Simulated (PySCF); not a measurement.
**PF3 (phosphorus trifluoride) at B2PLYP/STO-6G**

Aim: the energy change on altering one bond length of PF3 (phosphorus trifluoride) at B2PLYP/STO-6G, from 2 runs. Input form: a Python script.

The results are computed with PySCF 2.14.0.

22 further runs of the same task are left out: 12 that didn't finish, 10 set aside as unsound or not needed.

**1. The structure to begin with**

PF3 has 4 atoms, charge 0, and is taken as a singlet. SMILES: `FP(F)F`. Geometry: relaxed at PBE0-D4/def2-TZVP.

Bond lengths: F1–P2 1.572 Å, P2–F3 1.572 Å, P2–F4 1.572 Å. Angles: F1–P2–F3 97.6°, F1–P2–F4 97.6°, F3–P2–F4 97.6°.

**2. The energy at B2PLYP/STO-6G**

File run.py:

```python
from pyscf import gto, dft, mp

system = gto.Mole()
system.atom = [
    ('F', (0.834400, -0.663200, 0.874500)),
    ('P', (-0.297500, 0.314600, 0.392300)),
    ('F', (-1.061900, -0.696500, -0.536900)),
    ('F', (0.525000, 1.045200, -0.730000)),
]
system.max_memory = 1860
system.spin = 0
system.verbose = 4
system.basis = 'sto-6g'
system.build()

ks = dft.RKS(system, xc='0.53*HF + 0.47*B88, 0.73*LYP')
ks.grids.level = 5
ks.conv_tol = 1e-10
ks.kernel()
if not ks.converged:
    ks = ks.newton().run(ks.mo_coeff, ks.mo_occ)

pt = mp.MP2(ks, frozen=8).run()
e_final = ks.e_tot + 0.27 * pt.e_corr
print('PT2 part  %.8f' % (0.27 * pt.e_corr))
print('Final energy', e_final)
```

Command:

```sh
$ OMP_NUM_THREADS=1 python run.py
```

Log:

```text
PySCF version 2.14.0

[INPUT] num. atoms = 4
[INPUT] num. electrons = 42
[INPUT] charge = 0
[INPUT] spin (= nelec alpha-beta = 2S) = 0
[INPUT] symmetry False subgroup None
[INPUT] Mole.unit = angstrom
[INPUT] Symbol           X                Y                Z      unit          X                Y                Z       unit  Magmom
[INPUT]  1 F      0.834400000000  -0.663200000000   0.874500000000 AA    1.576787478337  -1.253266365812   1.652565495932 Bohr   0.0
[INPUT]  2 P     -0.297500000000   0.314600000000   0.392300000000 AA   -0.562193522058   0.594507838788   0.741339558667 Bohr   0.0
[INPUT]  3 F     -1.061900000000  -0.696500000000  -0.536900000000 AA   -2.006700171676  -1.316194245760  -1.014593956279 Bohr   0.0
[INPUT]  4 F      0.525000000000   1.045200000000  -0.730000000000 AA    0.992106215397   1.975141745395  -1.379500070932 Bohr   0.0

nuclear repulsion = 190.762092590798
number of shells = 14
number of NR pGTOs = 144
number of NR cGTOs = 24
basis = sto-6g
ecp = {}

******** <class 'pyscf.dft.rks.RKS'> ********
method = RKS
initial guess = minao
damping factor = 0
level_shift factor = 0
DIIS = <class 'pyscf.scf.diis.CDIIS'>
diis_start_cycle = 1
diis_space = 8
diis_damp = 0
SCF conv_tol = 1e-10
SCF conv_tol_grad = None
SCF max_cycles = 50
direct_scf = True
direct_scf_tol = 1e-13
XC library pyscf.dft.libxc version 7.0.0
    S. Lehtola, C. Steigemann, M. J.T. Oliveira, and M. A.L. Marques.,  SoftwareX 7, 1–5 (2018)
XC functionals = 0.53*HF + 0.47*B88, 0.73*LYP
    A. D. Becke.,  Phys. Rev. A 38, 3098 (1988)
    C. Lee, W. Yang, and R. G. Parr.,  Phys. Rev. B 37, 785 (1988)
    B. Miehlich, A. Savin, H. Stoll, and H. Preuss.,  Chem. Phys. Lett. 157, 200 (1989)
radial grids:
    Treutler-Ahlrichs [JCP 102, 346 (1995); DOI:10.1063/1.469408] (M4) radial grids

becke partition: Becke, JCP 88, 2547 (1988); DOI:10.1063/1.454033
pruning grids: <function nwchem_prune>
grids dens level: 5
symmetrized grids: False
atomic radii adjust function: <function treutler_atomic_radii_adjust>
small_rho_cutoff = 0
Set gradient conv threshold to 1e-05
Initial guess from minao.
tot grids = 175224
init E= -637.968845368805
  HOMO = -0.321061715340103  LUMO = 0.132656439406875  gap/eV = 12.34630
cycle= 1 E= -637.420375729664  delta_E= 0.548  |g|= 0.568  |ddm|= 2.68
  HOMO = -0.189490506703094  LUMO = 0.265043890139573  gap/eV = 12.36851
cycle= 2 E= -637.534086328267  delta_E= -0.114  |g|= 0.309  |ddm|= 1.47
  HOMO = -0.213122590236715  LUMO = 0.306847199678175  gap/eV = 14.14910
cycle= 3 E= -637.569562554705  delta_E= -0.0355  |g|= 0.0129  |ddm|= 0.46
  HOMO = -0.214281545132866  LUMO = 0.311028476153166  gap/eV = 14.29441
cycle= 4 E= -637.569739999521  delta_E= -0.000177  |g|= 0.00145  |ddm|= 0.0544
  HOMO = -0.214012289644268  LUMO = 0.310672261972929  gap/eV = 14.27739
cycle= 5 E= -637.569742328682  delta_E= -2.33e-06  |g|= 0.000117  |ddm|= 0.00647
  HOMO = -0.214031704276963  LUMO = 0.310663562645985  gap/eV = 14.27769
cycle= 6 E= -637.569742341142  delta_E= -1.25e-08  |g|= 1.6e-05  |ddm|= 0.000411
  HOMO = -0.214030260265274  LUMO = 0.310663475773831  gap/eV = 14.27764
cycle= 7 E= -637.569742341343  delta_E= -2.01e-10  |g|= 6.88e-06  |ddm|= 6.46e-05
  HOMO = -0.214030220135981  LUMO = 0.310664244551235  gap/eV = 14.27766
cycle= 8 E= -637.569742341365  delta_E= -2.16e-11  |g|= 6.07e-07  |ddm|= 1.41e-05
  HOMO = -0.214030286761588  LUMO = 0.310664285263985  gap/eV = 14.27767
Extra cycle  E= -637.569742341365  delta_E= -4.55e-13  |g|= 2.77e-07  |ddm|= 1.8e-06
converged SCF energy = -637.569742341365

******** <class 'pyscf.mp.mp2.RMP2'> ********
nocc = 13, nmo = 16
frozen orbitals 8
E(RMP2) = -637.685890392008  E_corr = -0.116148050642691
E(SCS-RMP2) = -637.690048248622  E_corr = -0.120305907256914
E_corr(same-spin) = -0.0220058694395949
E_corr(oppo-spin) = -0.0941421812030961
PT2 part  -0.03135997
Final energy -637.6011023150388
```

Wall time 6.9 s (1 thread of Arm Neoverse V1, shared host); peak memory 0.22 GiB.

**3. The distorted shape, same level**

File calc.py:

```python
from pyscf import gto, dft, mp

mol = gto.M(
    atom='''
F    1.739912  -1.445433   1.260256
P   -0.297500   0.314600   0.392300
F   -1.061900  -0.696500  -0.536900
F    0.525000   1.045200  -0.730000
''',
    charge=0,
    spin=0,
    verbose=3,
    basis='sto-6g',
    max_memory=1860,
)

ks = dft.RKS(mol)
ks.xc = '0.53*HF + 0.47*B88, 0.73*LYP'
ks.grids.level = 5
ks.conv_tol = 1e-10
ks.kernel()
if not ks.converged:
    ks = ks.newton().run(ks.mo_coeff, ks.mo_occ)

pt = mp.MP2(ks, frozen=8).run()
e_final = ks.e_tot + 0.27 * pt.e_corr
print('PT2 part  %.8f' % (0.27 * pt.e_corr))
print('E(%s) = %.9f' % ('B2PLYP', e_final))
```

Command:

```sh
$ OMP_NUM_THREADS=1 python calc.py
```

Log:

```text
converged SCF energy = -637.361775694985
E(RMP2) = -637.67788277941  E_corr = -0.316107084424956
E(SCS-RMP2) = -637.718822515393  E_corr = -0.357046820407515
PT2 part  -0.08534891
E(B2PLYP) = -637.447124608
```

Run time: 9 s. Hardware: 1 thread of Arm Neoverse V1, shared host; peak memory 0.22 GiB.

**4. Outcome**

At B2PLYP/STO-6G, 8 core orbitals frozen:

```
                                                         quantity          value
                                        first shape: total energy  -637.60110 Eh
                            first shape: dipole moment (SCF part)         1.05 D
                   first shape: HOMO energy (SCF part's orbitals)       -5.82 eV
                   first shape: LUMO energy (SCF part's orbitals)        8.45 eV
                 first shape: HOMO–LUMO gap (SCF part's orbitals)       14.28 eV
                                    distorted shape: total energy  -637.44712 Eh
                        distorted shape: dipole moment (SCF part)         2.76 D
               distorted shape: HOMO energy (SCF part's orbitals)       -3.44 eV
               distorted shape: LUMO energy (SCF part's orbitals)        0.87 eV
             distorted shape: HOMO–LUMO gap (SCF part's orbitals)        4.31 eV
energy change with the F1–P2 bond stretched from 1.572 to 2.829 Å       4.190 eV
```

**Reading.** With the F1–P2 bond stretched from 1.572 to 2.829 Å the energy rises by 4.19 eV (97 kcal/mol). The first shape isn't relaxed at this level, so the change isn't measured from a minimum. A restricted reference can't describe the breaking bond well at this length. The minimal basis adds a large error of its own. Mulliken charges (first shape) run from -0.29 on F1 to +0.86 on P2.
